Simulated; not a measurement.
Bulk modulus (GPa) along a series of related solids, from PBE0 (PAW).

```tsv
solid	PBE0	measured
zinc-blende BAs	147	142‡†
zinc-blende AlAs	76.5	75
zinc-blende GaAs	73.5	76.7
zinc-blende InAs	59.3	58.6
```

PBE0 less measured, from the printed values: zinc-blende BAs‡ +3.5 %, zinc-blende AlAs +2.0 %, zinc-blende GaAs -4.2 %, zinc-blende InAs +1.2 %.

A member of the series is missing where a level wasn't run or failed, where a doubt is noted on the run or the magnetic state, for phases of high temperature or layered ones, and where values are held back for tests.

Spin–orbit coupling is left out, also for the solids with elements from indium on (zinc-blende InAs); its size isn't shown.

Each level is taken at its own relaxed cell. The program's density-functional and Hartree–Fock values are scalar-relativistic unless marked +SOC, with PAW data made under PBE.

Measured values are for low temperature or corrected to a static lattice; ‡ marks uncorrected values at room or unstated temperature. References as tabulated in Mejia-Rodriguez and Trickey (2018), arXiv:1807.09216; PMC11618452 (zinc blende boron arsenide), quoting Tian et al..

† marks references with one source in our tables, § those from which a value of another source on file, of any temperature and not printed here, differs by over 15 %; either can be at fault.
